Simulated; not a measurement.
# Si2P (doublet): PBE, r2SCAN, PBE0, B3LYP, r2SCANh, wB97M-V, B2PLYP, RPA-PBE over vertical spin and charge gaps, cc-pVTZ, part 2 of 3

Gaussian basis; cc-pVTZ, all electrons in the functionals, frozen cores in the correlation of double hybrids and RPA. Earlier steps stand in the parts before.

## Step 15: B3LYP, charge 0, quartet

The input, in.yaml:

```yaml
crystal:
  periodic: [false, false, false]
  atoms:
    - {symbol: Si, position_ang: [0.000000, -0.386578, 1.794001]}
    - {symbol: P, position_ang: [0.000000, 0.701061, 0.000000]}
    - {symbol: Si, position_ang: [0.000000, -0.386578, -1.794001]}
basis:
  gaussian: {orbitals: cc-pVTZ}
magnetization: {spin_polarized: true, initial_magnetization: 3}
hamiltonian: {xc: {name: B3LYP}}
```

The run is started by

```bash
> dft run in.yaml --threads 2 --pin off --events-out ev --progress --plain --max-ram 24576MiB --backend cuda --devices 0, --max-vram 18GiB
```

Standard output, cut to the lines that bear on the results:

```text
Functional definition: B3LYP
  name "B3LYP"
  cite "Stephens, Devlin, Chabalowski & Frisch, J. Phys. Chem. 98, 11623 (1994) doi:10.1021/j100096a001"
  cite "Becke, Phys. Rev. A 38, 3098 (1988) doi:10.1103/PhysRevA.38.3098"
  cite "Lee, Yang & Parr, Phys. Rev. B 37, 785 (1988) doi:10.1103/PhysRevB.37.785"
  cite "Vosko, Wilk & Nusair, Can. J. Phys. 58, 1200 (1980) doi:10.1139/p80-159"
[...]
836 factors; their error is unknown
[...]
mean field -25041.14522925 eV, -920.2451136772 hartree, gradient 3.4e-6 eV, S^2 3.788754; 11 other end points of the search recorded, 0 dependent functions left out
reference -25041.14542930 eV, -920.2451210289 hartree; 23, 20 occupied and 79, 82 virtual orbitals, 836 factors
Total energy: -25041.14542930 eV, -920.2451210289 hartree
```

Run time: 17 s. Hardware: 1 × H100 (card shared with other runs) with 2 threads of AMD EPYC 7R13, shared host; peak host memory 0.8 GiB.

From the report: ⟨S²⟩ of the determinant 3.789 (pure quartet: 3.75).

From charge 0, doublet: +2.368 eV.

## Step 16: B3LYP, charge 1, singlet

Edit in.yaml of step 15 so:

```diff
@@ -8,3 +8,3 @@
   gaussian: {orbitals: cc-pVTZ}
-magnetization: {spin_polarized: true, initial_magnetization: 3}
+total_charge: 1
 hamiltonian: {xc: {name: B3LYP}}
```

The run is started by

```bash
> dft run in.yaml --threads 1 --pin off --events-out ev --progress --plain --max-ram 4096MiB --backend cpu
```

Standard output, cut to the lines that bear on the results:

```text
Functional definition: B3LYP
  name "B3LYP"
  cite "Stephens, Devlin, Chabalowski & Frisch, J. Phys. Chem. 98, 11623 (1994) doi:10.1021/j100096a001"
  cite "Becke, Phys. Rev. A 38, 3098 (1988) doi:10.1103/PhysRevA.38.3098"
  cite "Lee, Yang & Parr, Phys. Rev. B 37, 785 (1988) doi:10.1103/PhysRevB.37.785"
  cite "Vosko, Wilk & Nusair, Can. J. Phys. 58, 1200 (1980) doi:10.1139/p80-159"
[...]
836 factors; their error is unknown
[...]
mean field -25036.62910363 eV, -920.0791491218 hartree, gradient 8.0e-5 eV, S^2 0.000000; 0 other end points of the search recorded, 0 dependent functions left out
reference -25036.62931591 eV, -920.0791569228 hartree; 21, 21 occupied and 81, 81 virtual orbitals, 836 factors
Total energy: -25036.62931591 eV, -920.0791569228 hartree
```

Wall time 1.4 s (1 thread of AMD EPYC 7R13, shared host).

From charge 0, doublet: +6.884 eV.

## Step 17: B3LYP, charge 1, triplet

Edit in.yaml of step 16 so:

```diff
@@ -9,2 +9,3 @@
 total_charge: 1
+magnetization: {spin_polarized: true, initial_magnetization: 2}
 hamiltonian: {xc: {name: B3LYP}}
```

The run is started by

```bash
> dft run in.yaml --threads 2 --pin off --events-out ev --progress --plain --max-ram 24576MiB --backend cuda --devices 0, --max-vram 18GiB
```

Standard output, cut to the lines that bear on the results:

```text
Functional definition: B3LYP
  name "B3LYP"
  cite "Stephens, Devlin, Chabalowski & Frisch, J. Phys. Chem. 98, 11623 (1994) doi:10.1021/j100096a001"
  cite "Becke, Phys. Rev. A 38, 3098 (1988) doi:10.1103/PhysRevA.38.3098"
  cite "Lee, Yang & Parr, Phys. Rev. B 37, 785 (1988) doi:10.1103/PhysRevB.37.785"
  cite "Vosko, Wilk & Nusair, Can. J. Phys. 58, 1200 (1980) doi:10.1139/p80-159"
[...]
836 factors; their error is unknown
[...]
mean field -25034.43840326 eV, -919.9986423679 hartree, gradient 4.4e-6 eV, S^2 2.008318; 11 other end points of the search recorded, 0 dependent functions left out
reference -25034.43860520 eV, -919.9986497891 hartree; 22, 20 occupied and 80, 82 virtual orbitals, 836 factors
Total energy: -25034.43860520 eV, -919.9986497891 hartree
```

It took 15 s on 1 × H100 (card shared with other runs) with 2 threads of AMD EPYC 7R13, shared host; peak host memory 0.78 GiB.

From the report: ⟨S²⟩ of the determinant 2.008 (pure triplet: 2.00).

From charge 0, doublet: +9.075 eV.

## Step 18: r2SCANh, charge 0, doublet

Edit in.yaml of step 17 so:

```diff
@@ -8,4 +8,3 @@
   gaussian: {orbitals: cc-pVTZ}
-total_charge: 1
-magnetization: {spin_polarized: true, initial_magnetization: 2}
-hamiltonian: {xc: {name: B3LYP}}
+magnetization: {spin_polarized: true, initial_magnetization: 1}
+hamiltonian: {xc: {name: r2SCANh}}
```

The command is unchanged.

Standard output, cut to the lines that bear on the results:

```text
Functional definition: r2SCANh
  name "r2SCANh"
  cite "Bursch, Neugebauer, Ehlert & Grimme, J. Chem. Phys. 156, 134105 (2022) doi:10.1063/5.0086040"
  cite "Furness, Kaplan, Ning, Perdew & Sun, J. Phys. Chem. Lett. 11, 8208 (2020) doi:10.1021/acs.jpclett.0c02405"
  cite "Furness, Kaplan, Ning, Perdew & Sun, J. Phys. Chem. Lett. 11, 9248 (2020) doi:10.1021/acs.jpclett.0c03077"
  parent r2scan
[...]
815 factors; their error is unknown
[...]
mean field -25039.69576302 eV, -920.1918467755 hartree, gradient 7.6e-6 eV, S^2 0.807411; 10 other end points of the search recorded, 0 dependent functions left out
reference -25039.69577267 eV, -920.1918471303 hartree; 22, 21 occupied and 80, 81 virtual orbitals, 815 factors
Total energy: -25039.69577267 eV, -920.1918471303 hartree
```

It took 4.6 s on 1 × H100 (card shared with other runs) with 2 threads of AMD EPYC 7R13, shared host; peak host memory 0.83 GiB.

From the report: ⟨S²⟩ of the determinant 0.807 (pure doublet: 0.75).

## Step 19: r2SCANh, charge 1, triplet

Edit in.yaml of step 18 so:

```diff
@@ -8,3 +8,4 @@
   gaussian: {orbitals: cc-pVTZ}
-magnetization: {spin_polarized: true, initial_magnetization: 1}
+total_charge: 1
+magnetization: {spin_polarized: true, initial_magnetization: 2}
 hamiltonian: {xc: {name: r2SCANh}}
```

The command is unchanged.

Standard output, cut to the lines that bear on the results:

```text
Functional definition: r2SCANh
  name "r2SCANh"
  cite "Bursch, Neugebauer, Ehlert & Grimme, J. Chem. Phys. 156, 134105 (2022) doi:10.1063/5.0086040"
  cite "Furness, Kaplan, Ning, Perdew & Sun, J. Phys. Chem. Lett. 11, 8208 (2020) doi:10.1021/acs.jpclett.0c02405"
  cite "Furness, Kaplan, Ning, Perdew & Sun, J. Phys. Chem. Lett. 11, 9248 (2020) doi:10.1021/acs.jpclett.0c03077"
  parent r2scan
[...]
815 factors; their error is unknown
[...]
mean field -25030.56459322 eV, -919.8562824747 hartree, gradient 7.9e-6 eV, S^2 2.019630; 28 other end points of the search recorded, 0 dependent functions left out
reference -25030.56460381 eV, -919.8562828639 hartree; 22, 20 occupied and 80, 82 virtual orbitals, 815 factors
Total energy: -25030.56460381 eV, -919.8562828639 hartree
```

Wall time 22 s (1 × H100 (card shared with other runs) with 2 threads of AMD EPYC 7R13, shared host); peak host memory 0.81 GiB.

From the report: ⟨S²⟩ of the determinant 2.020 (pure triplet: 2.00).

From charge 0, doublet: +9.131 eV.

## Step 20: wB97M-V, charge 0, doublet

Edit in.yaml of step 19 so:

```diff
@@ -8,4 +8,4 @@
   gaussian: {orbitals: cc-pVTZ}
-total_charge: 1
-magnetization: {spin_polarized: true, initial_magnetization: 2}
-hamiltonian: {xc: {name: r2SCANh}}
+magnetization: {spin_polarized: true, initial_magnetization: 1}
+hamiltonian: {xc: {name: wB97M-V}}
+output: {orbitals: {seedname: orbitals}}
```

Launched as before.

Standard output, cut to the lines that bear on the results:

```text
Functional definition: wB97M-V
  name "wB97M-V"
  cite "Mardirossian & Head-Gordon, J. Chem. Phys. 144, 214110 (2016) doi:10.1063/1.4952647"
  cite "Becke, J. Chem. Phys. 107, 8554 (1997) doi:10.1063/1.475007"
  cite "Vydrov & Van Voorhis, J. Chem. Phys. 133, 244103 (2010) doi:10.1063/1.3521275"
  # Of w^i u^j: cxij and so on, Table III.
[...]
  gx(w, u) = 1 - cx + cx01*u + cx10*w
[...]
      + integral(e_c_pw_mod_opposite_spin*gos(b97_w_opposite, b97_u_opposite)) + vv10(b, c)
833 factors; their error is unknown
149 factors; integrals over basis functions are off by at most 5.7e-5 eV
[...]
mean field -25040.49985306 eV, -920.2213965395 hartree, gradient 1.3e-5 eV, S^2 0.792161; 3 other end points of the search recorded, 0 dependent functions left out
reference -25040.49988605 eV, -920.2213977521 hartree; 22, 21 occupied and 80, 81 virtual orbitals, 833 factors
Total energy: -25040.49988605 eV, -920.2213977521 hartree
```

Run time: 3.9 s. Hardware: 1 × H100 (card shared with other runs) with 2 threads of AMD EPYC 7R13, shared host; peak host memory 0.88 GiB.

From the report: ⟨S²⟩ of the determinant 0.792 (pure doublet: 0.75).

## Step 21: wB97M-V, charge 0, quartet

Edit in.yaml of step 20 so:

```diff
@@ -8,3 +8,3 @@
   gaussian: {orbitals: cc-pVTZ}
-magnetization: {spin_polarized: true, initial_magnetization: 1}
+magnetization: {spin_polarized: true, initial_magnetization: 3}
 hamiltonian: {xc: {name: wB97M-V}}
```

The command is unchanged.

Standard output, cut to the lines that bear on the results:

```text
Functional definition: wB97M-V
  name "wB97M-V"
  cite "Mardirossian & Head-Gordon, J. Chem. Phys. 144, 214110 (2016) doi:10.1063/1.4952647"
  cite "Becke, J. Chem. Phys. 107, 8554 (1997) doi:10.1063/1.475007"
  cite "Vydrov & Van Voorhis, J. Chem. Phys. 133, 244103 (2010) doi:10.1063/1.3521275"
  # Of w^i u^j: cxij and so on, Table III.
[...]
  gx(w, u) = 1 - cx + cx01*u + cx10*w
[...]
      + integral(e_c_pw_mod_opposite_spin*gos(b97_w_opposite, b97_u_opposite)) + vv10(b, c)
833 factors; their error is unknown
149 factors; integrals over basis functions are off by at most 5.7e-5 eV
[...]
mean field -25038.03776991 eV, -920.1309166527 hartree, gradient 1.7e-5 eV, S^2 3.800287; 7 other end points of the search recorded, 0 dependent functions left out
reference -25038.03780228 eV, -920.1309178421 hartree; 23, 20 occupied and 79, 82 virtual orbitals, 833 factors
Total energy: -25038.03780228 eV, -920.1309178421 hartree
```

It took 18 s on 1 × H100 (card shared with other runs) with 2 threads of AMD EPYC 7R13, shared host; peak host memory 0.88 GiB.

From the report: ⟨S²⟩ of the determinant 3.800 (pure quartet: 3.75).

From charge 0, doublet: +2.462 eV.

## Step 22: wB97M-V, charge 1, singlet

Edit in.yaml of step 21 so:

```diff
@@ -8,4 +8,4 @@
   gaussian: {orbitals: cc-pVTZ}
-magnetization: {spin_polarized: true, initial_magnetization: 3}
+total_charge: 1
 hamiltonian: {xc: {name: wB97M-V}}
-output: {orbitals: {seedname: orbitals}}
+output: {forces: true, orbitals: {seedname: orbitals}}
```

The run is started by

```bash
> dft run in.yaml --threads 1 --pin off --events-out ev --progress --plain --max-ram 4096MiB --backend cpu
```

Standard output, cut to the lines that bear on the results:

```text
Functional definition: wB97M-V
  name "wB97M-V"
  cite "Mardirossian & Head-Gordon, J. Chem. Phys. 144, 214110 (2016) doi:10.1063/1.4952647"
  cite "Becke, J. Chem. Phys. 107, 8554 (1997) doi:10.1063/1.475007"
  cite "Vydrov & Van Voorhis, J. Chem. Phys. 133, 244103 (2010) doi:10.1063/1.3521275"
  # Of w^i u^j: cxij and so on, Table III.
[...]
  gx(w, u) = 1 - cx + cx01*u + cx10*w
[...]
reference -25033.85823275 eV, -919.9773214950 hartree; 21, 21 occupied and 81, 81 virtual orbitals, 833 factors
Total energy: -25033.85823275 eV, -919.9773214950 hartree
Atom 0 at     0.000000    -0.386578     1.794001 Å, force    -0.000000    -0.205288    -0.170154 eV/Å
Atom 1 at     0.000000     0.701061     0.000000 Å, force     0.000000     0.410575    -0.000000 eV/Å
Atom 2 at     0.000000    -0.386578    -1.794001 Å, force     0.000000    -0.205288     0.170154 eV/Å
Dipole moment:     0.000000    -0.368414     0.000000 e Å
```

It took 6 s on 1 thread of AMD EPYC 7R13, shared host; peak memory 0.26 GiB.

From charge 0, doublet: +6.642 eV.

## Step 23: wB97M-V, charge 1, triplet

Edit in.yaml of step 22 so:

```diff
@@ -9,2 +9,3 @@
 total_charge: 1
+magnetization: {spin_polarized: true, initial_magnetization: 2}
 hamiltonian: {xc: {name: wB97M-V}}
```

The run is started by

```bash
> dft run in.yaml --threads 2 --pin off --events-out ev --progress --plain --max-ram 24576MiB --backend cuda --devices 0, --max-vram 18GiB
```

Standard output:

```text
Functional definition: wB97M-V
  name "wB97M-V"
  cite "Mardirossian & Head-Gordon, J. Chem. Phys. 144, 214110 (2016) doi:10.1063/1.4952647"
  cite "Becke, J. Chem. Phys. 107, 8554 (1997) doi:10.1063/1.475007"
  cite "Vydrov & Van Voorhis, J. Chem. Phys. 133, 244103 (2010) doi:10.1063/1.3521275"
  # Of w^i u^j: cxij and so on, Table III.
  parameter omega = 0.3/bohr
  parameter cx = 0.15
  parameter cx01 = 1.007
  parameter cx10 = 0.259
  parameter css00 = 0.443
  parameter css04 = -1.437
  parameter css10 = -4.535
  parameter css20 = -3.390
  parameter css43 = 4.278
  parameter cos00 = 1.000
  parameter cos10 = 1.358
  parameter cos20 = 2.924
  parameter cos21 = -8.812
  parameter cos60 = -1.390
  parameter cos61 = 9.142
  parameter b = 6.0
  parameter c = 0.01
  gx(w, u) = 1 - cx + cx01*u + cx10*w
  gss(w, u) = css00 + css04*u^4 + css10*w + css20*w^2 + css43*w^4*u^3
  gos(w, u) = cos00 + cos10*w + (cos20 + cos21*u)*w^2 + (cos60 + cos61*u)*w^6
  exchange = spin_sum(e_x_unif_sr(omega)*gx(b97_w, b97_u_x)) + cx*exact_x_sr(omega) + exact_x_lr(omega)
  correlation = spin_sum(e_c_pw_mod_same_spin*gss(b97_w, b97_u_same))
      + integral(e_c_pw_mod_opposite_spin*gos(b97_w_opposite, b97_u_opposite)) + vv10(b, c)
833 factors; their error is unknown
149 factors; integrals over basis functions are off by at most 5.7e-5 eV
mean field evaluation 1: about -25027.6017 eV, gradient 2.2e1 eV
mean field evaluation 2: about -25027.4573 eV, gradient 2.3e1 eV
mean field evaluation 4: about -25031.1264 eV, gradient 7.7e-1 eV
mean field evaluation 8: about -25031.1497 eV, gradient 3.9e-2 eV
mean field evaluation 16: about -25031.2175 eV, gradient 3.2e-4 eV
mean field evaluation 32: about -25031.3307 eV, gradient 6.5e-3 eV
mean field evaluation 64: about -25031.2453 eV, gradient 3.1e0 eV
mean field -25031.51888455 eV, -919.8913520343 hartree, gradient 5.3e-6 eV, S^2 2.003799; 7 other end points of the search recorded, 0 dependent functions left out
the calculation of the forces begins
reference -25031.51891953 eV, -919.8913533197 hartree; 22, 20 occupied and 80, 82 virtual orbitals, 833 factors
Total energy: -25031.51891953 eV, -919.8913533197 hartree
Atom 0 at     0.000000    -0.386578     1.794001 Å, force    -0.000000    -0.883113     1.806790 eV/Å
Atom 1 at     0.000000     0.701061     0.000000 Å, force    -0.000000     1.766227     0.000000 eV/Å
Atom 2 at     0.000000    -0.386578    -1.794001 Å, force     0.000000    -0.883113    -1.806790 eV/Å
Dipole moment:     0.000000    -0.166612     0.000000 e Å
```

Run time: 17 s. Hardware: 1 × H100 (card shared with other runs) with 2 threads of AMD EPYC 7R13, shared host; peak host memory 0.88 GiB.

From the report: ⟨S²⟩ of the determinant 2.004 (pure triplet: 2.00).

From charge 0, doublet: +8.981 eV.

## Step 24: B2PLYP, charge 0, doublet

The input, in.yaml:

```yaml
crystal:
  periodic: [false, false, false]
  atoms:
    - {symbol: Si, position_ang: [0.000000, -0.386578, 1.794001]}
    - {symbol: P, position_ang: [0.000000, 0.701061, 0.000000]}
    - {symbol: Si, position_ang: [0.000000, -0.386578, -1.794001]}
basis:
  gaussian: {orbitals: cc-pVTZ}
magnetization: {spin_polarized: true, initial_magnetization: 1}
hamiltonian: {xc: {name: B2PLYP}}
correlation: {electrons: outside_noble_gas}
```

Launched as before.

Standard output, cut to the lines that bear on the results:

```text
Functional definition: B2PLYP
  name "B2PLYP"
  cite "Grimme, J. Chem. Phys. 124, 034108 (2006) doi:10.1063/1.2148954"
  cite "Becke, Phys. Rev. A 38, 3098 (1988) doi:10.1103/PhysRevA.38.3098"
  cite "Lee, Yang & Parr, Phys. Rev. B 37, 785 (1988) doi:10.1103/PhysRevB.37.785"
[...]
622 factors; integrals over basis functions are off by at most 4.2e-4 eV
[...]
mean field -25029.17979316 eV, -919.8053920114 hartree, gradient 5.7e-6 eV, S^2 0.852637; 6 other end points of the search recorded, 0 dependent functions left out
15 core orbitals not correlated: weight in the atoms' cores, before any rotation towards them, 1.000 or more for the frozen orbitals, at most 0.000 for the correlated occupied ones
reference -25029.17991699 eV, -919.8053965619 hartree; 7, 6 occupied and 80, 81 virtual orbitals, 622 factors
second order -11.21487151 eV of doubles, -0.00000000 eV of singles
Total energy: -25032.20793230 eV, -919.9166740719 hartree
```

Run time: 2.7 s. Hardware: 1 × H100 (card shared with other runs) with 2 threads of AMD EPYC 7R13, shared host; peak host memory 0.76 GiB.

From the report: ⟨S²⟩ of the determinant 0.853 (pure doublet: 0.75).

## Step 25: B2PLYP, charge 0, quartet

Edit in.yaml of step 24 so:

```diff
@@ -8,3 +8,3 @@
   gaussian: {orbitals: cc-pVTZ}
-magnetization: {spin_polarized: true, initial_magnetization: 1}
+magnetization: {spin_polarized: true, initial_magnetization: 3}
 hamiltonian: {xc: {name: B2PLYP}}
```

Same command.

Standard output, cut to the lines that bear on the results:

```text
Functional definition: B2PLYP
  name "B2PLYP"
  cite "Grimme, J. Chem. Phys. 124, 034108 (2006) doi:10.1063/1.2148954"
  cite "Becke, Phys. Rev. A 38, 3098 (1988) doi:10.1103/PhysRevA.38.3098"
  cite "Lee, Yang & Parr, Phys. Rev. B 37, 785 (1988) doi:10.1103/PhysRevB.37.785"
[...]
622 factors; integrals over basis functions are off by at most 4.2e-4 eV
[...]
mean field -25027.01773559 eV, -919.7259378610 hartree, gradient 5.2e-6 eV, S^2 3.861716; 10 other end points of the search recorded, 0 dependent functions left out
15 core orbitals not correlated: weight in the atoms' cores, before any rotation towards them, 1.000 or more for the frozen orbitals, at most 0.000 for the correlated occupied ones
reference -25027.01786320 eV, -919.7259425506 hartree; 8, 5 occupied and 79, 82 virtual orbitals, 622 factors
second order -10.45420470 eV of doubles, -0.00000000 eV of singles
Total energy: -25029.84049847 eV, -919.8296724835 hartree
```

Wall time 16 s (1 × H100 (card shared with other runs) with 2 threads of AMD EPYC 7R13, shared host); peak host memory 0.77 GiB.

From the report: ⟨S²⟩ of the determinant 3.862 (pure quartet: 3.75).

From charge 0, doublet: +2.367 eV.

## Step 26: B2PLYP, charge 1, singlet

Edit in.yaml of step 25 so:

```diff
@@ -8,3 +8,3 @@
   gaussian: {orbitals: cc-pVTZ}
-magnetization: {spin_polarized: true, initial_magnetization: 3}
+total_charge: 1
 hamiltonian: {xc: {name: B2PLYP}}
```

The run is started by

```bash
> dft run in.yaml --threads 1 --pin off --events-out ev --progress --plain --max-ram 4096MiB --backend cpu
```

Standard output, cut to the lines that bear on the results:

```text
Functional definition: B2PLYP
  name "B2PLYP"
  cite "Grimme, J. Chem. Phys. 124, 034108 (2006) doi:10.1063/1.2148954"
  cite "Becke, Phys. Rev. A 38, 3098 (1988) doi:10.1103/PhysRevA.38.3098"
  cite "Lee, Yang & Parr, Phys. Rev. B 37, 785 (1988) doi:10.1103/PhysRevB.37.785"
[...]
622 factors; integrals over basis functions are off by at most 4.2e-4 eV
[...]
mean field -25022.49804828 eV, -919.5598424158 hartree, gradient 5.4e-6 eV, S^2 0.000000; 0 other end points of the search recorded, 0 dependent functions left out
15 core orbitals not correlated: weight in the atoms' cores, before any rotation towards them, 1.000 or more for the frozen orbitals, at most 0.000 for the correlated occupied ones
reference -25022.49818206 eV, -919.5598473322 hartree; 6, 6 occupied and 81, 81 virtual orbitals, 622 factors
second order -11.09354169 eV of doubles, -0.00000000 eV of singles
Total energy: -25025.49343831 eV, -919.6699209694 hartree
```

Run time: 2.8 s. Hardware: 1 thread of AMD EPYC 7R13, shared host.

From charge 0, doublet: +6.714 eV.

## Step 27: B2PLYP, charge 1, triplet

Edit in.yaml of step 26 so:

```diff
@@ -9,2 +9,3 @@
 total_charge: 1
+magnetization: {spin_polarized: true, initial_magnetization: 2}
 hamiltonian: {xc: {name: B2PLYP}}
```

The run is started by

```bash
> dft run in.yaml --threads 2 --pin off --events-out ev --progress --plain --max-ram 24576MiB --backend cuda --devices 0, --max-vram 18GiB
```

Standard output, cut to the lines that bear on the results:

```text
Functional definition: B2PLYP
  name "B2PLYP"
  cite "Grimme, J. Chem. Phys. 124, 034108 (2006) doi:10.1063/1.2148954"
  cite "Becke, Phys. Rev. A 38, 3098 (1988) doi:10.1103/PhysRevA.38.3098"
  cite "Lee, Yang & Parr, Phys. Rev. B 37, 785 (1988) doi:10.1103/PhysRevB.37.785"
[...]
622 factors; integrals over basis functions are off by at most 4.2e-4 eV
[...]
mean field -25020.54350871 eV, -919.4880144116 hartree, gradient 1.9e-6 eV, S^2 2.014412; 9 other end points of the search recorded, 0 dependent functions left out
15 core orbitals not correlated: weight in the atoms' cores, before any rotation towards them, 1.000 or more for the frozen orbitals, at most 0.000 for the correlated occupied ones
reference -25020.54363550 eV, -919.4880190709 hartree; 7, 5 occupied and 80, 82 virtual orbitals, 622 factors
second order -9.58879662 eV of doubles, -0.00000000 eV of singles
Total energy: -25023.13261059 eV, -919.5831621505 hartree
```

Wall time 14 s (1 × H100 (card shared with other runs) with 2 threads of AMD EPYC 7R13, shared host); peak host memory 0.76 GiB.

From the report: ⟨S²⟩ of the determinant 2.014 (pure triplet: 2.00).

From charge 0, doublet: +9.075 eV.

(Part 2 of 3 ends here.)
